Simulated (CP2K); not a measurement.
# GFN1-xTB run of C2H6S (dimethyl sulfide)

What is the energy difference between two shapes of C2H6S (dimethyl sulfide) at GFN1-xTB? 

Program for the calculation: CP2K 2026.2.

**The experiment to reproduce.**

From NIST CCCBDB, for the gas: dipole moment 1.5 D.

The session ends by setting its results against them.

## (1) The molecule

The species is C2H6S (9 atoms), typed as a singlet with charge 0. SMILES: `CSC`. The shape is that of a PBE0-D4/def2-TZVP optimisation.

Bond lengths: C1–S2 1.795 Å, S2–C3 1.795 Å, C1–H4 1.092 Å, C1–H5 1.090 Å, C1–H6 1.092 Å, C3–H7 1.092 Å, C3–H8 1.090 Å, C3–H9 1.092 Å. Some angles: C1–S2–C3 99.4°, S2–C1–H4 111.2°, S2–C1–H5 107.2°, S2–C1–H6 111.2°, S2–C3–H7 111.2°, S2–C3–H8 107.2°, S2–C3–H9 111.2°, H4–C1–H5 108.7°, H4–C1–H6 109.7°, H5–C1–H6 108.7°.

## (2) Energy and gradient at GFN1-xTB

Contents of molecule.inp:

```
&GLOBAL
  PROJECT molecule
  RUN_TYPE ENERGY_FORCE
  PRINT_LEVEL MEDIUM
&END

&FORCE_EVAL
  METHOD QS
  &DFT
    &QS
      METHOD XTB
      EPS_DEFAULT 1.0E-10
      &XTB
        GFN_TYPE TBLITE
        &TBLITE
          METHOD GFN1
        &END
        CHECK_ATOMIC_CHARGES F
      &END
    &END
    ! no periodic images
    &POISSON
      PERIODIC NONE
      POISSON_SOLVER ANALYTIC
    &END
    ! SCF settings
    &SCF
      SCF_GUESS ATOMIC
      EPS_SCF 1.0E-07
      MAX_SCF 150
      ADDED_MOS 2
      &DIAGONALIZATION
        ALGORITHM STANDARD
      &END
      &MIXING
        METHOD DIRECT_P_MIXING
        ALPHA 0.4
      &END
      &SMEAR ON
        METHOD FERMI_DIRAC
        ELECTRONIC_TEMPERATURE [K] 300
      &END
    &END
    &PRINT
      &MOMENTS
        PERIODIC F
        REFERENCE COM
        MAX_MOMENT 1
      &END
      &MO ON
        ENERGIES T
        OCCUPATION_NUMBERS T
        NDIGITS 6
        &EACH
          QS_SCF 0
        &END
        ADD_LAST NUMERIC
      &END
      &HIRSHFELD OFF
      &END
    &END
  &END
  &SUBSYS
    ! vacuum box
    &CELL
      ABC 14.7 15.5 15.2
      PERIODIC NONE
    &END
    &COORD
      C      6.974350     8.885500     6.899950
      S      8.275750     7.653200     6.796450
      C      7.971850     6.775200     8.332550
      H      5.987950     8.417800     6.925750
      H      7.044550     9.504600     6.005050
      H      7.101850     9.522700     7.777550
      H      6.974950     6.329800     8.342950
      H      8.712050     5.977300     8.399850
      H      8.088550     7.434800     9.194950
    &END
  &END
  ! extra output
  &PRINT
    &FORCES ON
    &END
  &END
&END
```

Run with:

```
$ OMP_NUM_THREADS=1 cp2k.psmp -i molecule.inp -o molecule.out
```

Log:

```text
CP2K| version string:                                       CP2K version 2026.2
 CP2K| Input file name                                              molecule.inp

 GLOBAL| Basis set file name                                           BASIS_SET
 GLOBAL| Potential file name                                           POTENTIAL
 GLOBAL| Coordinate file name                                      __STD_INPUT__
 GLOBAL| Method name                                                        CP2K
 GLOBAL| Project name                                                   molecule
 GLOBAL| Run type                                                   ENERGY_FORCE
 GLOBAL| FFT library                                                       FFTW3
 GLOBAL| Diagonalization library                                       ScaLAPACK
 GLOBAL| Global print level                                               MEDIUM
 GLOBAL| Total number of message passing processes                             1
 GLOBAL| Number of threads for this process                                    1
 GLOBAL| CPU model name                                                  UNKNOWN

[... 48 lines left out ...]
 xTB| tblite SCC mixer min weight:                                     1.000E+00
[... 1 line left out ...]
 xTB| tblite SCC mixer weight factor:                                  1.000E-02
[... 131 lines left out ...]
  *** SCF run converged in     9 steps ***
[... 2 lines left out ...]
  Repulsive potential energy:                                   0.11525365372206
[... 1 line left out ...]
  Self-consistent dispersion energy:                            0.00000000000000
[... 2 lines left out ...]
  Electronic entropic energy:                                  -0.00000000000000
[... 2 lines left out ...]
  Total energy:                                               -11.15059375105070
[... 12 lines left out ...]
 TB_DIPOLE| Dipole type                                             non-periodic
[... 1 line left out ...]
 TB_DIPOLE| Moment [a.u.]          -0.22429478       0.04949086       0.22908492
[... 1 line left out ...]
 TB_DIPOLE| Derivative [a.u.]       0.00000000       0.00000000       0.00000000
[... 55 lines left out ...]
 -------------------------------------------------------------------------------
```

It took 0.44 s on 1 thread of Arm Neoverse N1, shared host; peak memory 0.14 GiB.

## (3) The distorted shape, same level

Contents of job.inp:

```
&FORCE_EVAL
    METHOD Quickstep
    &DFT
        CHARGE 0
        MULTIPLICITY 1
        &QS
            METHOD XTB
            EPS_DEFAULT 1.0E-10
            &XTB
                GFN_TYPE TBLITE
                &TBLITE
                    METHOD GFN1
                &END
                CHECK_ATOMIC_CHARGES F
            &END
        &END
        ! isolated system
        &POISSON
            PERIODIC NONE
            POISSON_SOLVER ANALYTIC
        &END
        ! SCF settings
        &SCF
            SCF_GUESS ATOMIC
            EPS_SCF 1.0E-07
            MAX_SCF 150
            ADDED_MOS 2
            &DIAGONALIZATION
                ALGORITHM STANDARD
            &END
            &MIXING
                METHOD DIRECT_P_MIXING
                ALPHA 0.4
            &END
            &SMEAR ON
                METHOD FERMI_DIRAC
                ELECTRONIC_TEMPERATURE [K] 300
            &END
        &END
        ! extra output
        &PRINT
            &MOMENTS
                PERIODIC F
                REFERENCE COM
                MAX_MOMENT 1
            &END
            &MO ON
                ENERGIES T
                OCCUPATION_NUMBERS T
                NDIGITS 6
                &EACH
                    QS_SCF 0
                &END
                ADD_LAST NUMERIC
            &END
            &HIRSHFELD OFF
            &END
        &END
    &END
    ! structure
    &SUBSYS
        ! box in angstrom
        &CELL
            ABC [angstrom] 14.7 15.6 15.2
            PERIODIC NONE
        &END
        &COORD
            C      7.059312     9.049056     6.924477
            S      8.414926     7.760995     6.801247
            C      8.059951     6.819250     8.291056
            H      6.016227     8.393200     6.978672
            H      7.063446     9.575877     6.009038
            H      7.167102     9.589707     7.812093
            H      7.047334     6.385339     8.380196
            H      8.683773     6.010293     8.507876
            H      8.179886     7.408504     9.190962
        &END
    &END
    &PRINT
        &FORCES ON
        &END
    &END
&END

&GLOBAL
    PROJECT_NAME job
    RUN_TYPE ENERGY_FORCE
    PRINT_LEVEL MEDIUM
&END
```

Run with:

```
$ OMP_NUM_THREADS=1 cp2k.psmp -i job.inp > job.out 2>&1
```

Log:

```text
CP2K| version string:                                       CP2K version 2026.2
 CP2K| Input file name                                                   job.inp

 GLOBAL| Basis set file name                                           BASIS_SET
 GLOBAL| Potential file name                                           POTENTIAL
 GLOBAL| Coordinate file name                                      __STD_INPUT__
 GLOBAL| Method name                                                        CP2K
 GLOBAL| Project name                                                        job
 GLOBAL| Run type                                                   ENERGY_FORCE
 GLOBAL| FFT library                                                       FFTW3
 GLOBAL| Diagonalization library                                       ScaLAPACK
 GLOBAL| Global print level                                               MEDIUM
 GLOBAL| Total number of message passing processes                             1
 GLOBAL| Number of threads for this process                                    1
 GLOBAL| CPU model name                                                  UNKNOWN

[... 48 lines left out ...]
 xTB| tblite SCC mixer min weight:                                     1.000E+00
[... 1 line left out ...]
 xTB| tblite SCC mixer weight factor:                                  1.000E-02
[... 133 lines left out ...]
  *** SCF run converged in    11 steps ***
[... 2 lines left out ...]
  Repulsive potential energy:                                   0.11933745668321
[... 1 line left out ...]
  Self-consistent dispersion energy:                            0.00000000000000
[... 2 lines left out ...]
  Electronic entropic energy:                                  -0.00000000000000
[... 2 lines left out ...]
  Total energy:                                               -11.13022129947682
[... 12 lines left out ...]
 TB_DIPOLE| Dipole type                                             non-periodic
[... 1 line left out ...]
 TB_DIPOLE| Moment [a.u.]          -0.22008619       0.06010250       0.23177943
[... 1 line left out ...]
 TB_DIPOLE| Derivative [a.u.]       0.00000000       0.00000000       0.00000000
[... 55 lines left out ...]
 -------------------------------------------------------------------------------
```

Wall time 0.44 s (1 thread of Arm Neoverse N1, shared host); peak memory 0.14 GiB.

## (4) Summary of results

Level: GFN1-xTB.

| quantity | value |
| --- | --- |
| first shape: total energy | -11.15059 Eh |
| first shape: dipole moment (from atomic charges alone) | 0.82 D |
| first shape: HOMO energy | -10.49 eV |
| first shape: LUMO energy | -5.04 eV |
| first shape: HOMO–LUMO gap | 5.45 eV |
| first shape: largest force on an atom | 0.549 eV/Å |
| distorted shape: total energy | -11.13022 Eh |
| distorted shape: dipole moment (from atomic charges alone) | 0.83 D |
| distorted shape: HOMO energy | -10.53 eV |
| distorted shape: LUMO energy | -5.30 eV |
| distorted shape: HOMO–LUMO gap | 5.24 eV |
| distorted shape: largest force on an atom | 4.897 eV/Å |
| energy change with the atoms displaced | 0.554 eV |

In words: With the atoms displaced the energy rises by 0.55 eV (53.5 kJ/mol). The first shape isn't relaxed at this level, so the change isn't measured from a minimum. The largest force (first shape) is 0.55 eV/Å: the shape isn't a stationary point for this species at this level. The measured dipole moment is 1.50 D (NIST CCCBDB); the computed value is 0.68 D (45 %) too low.
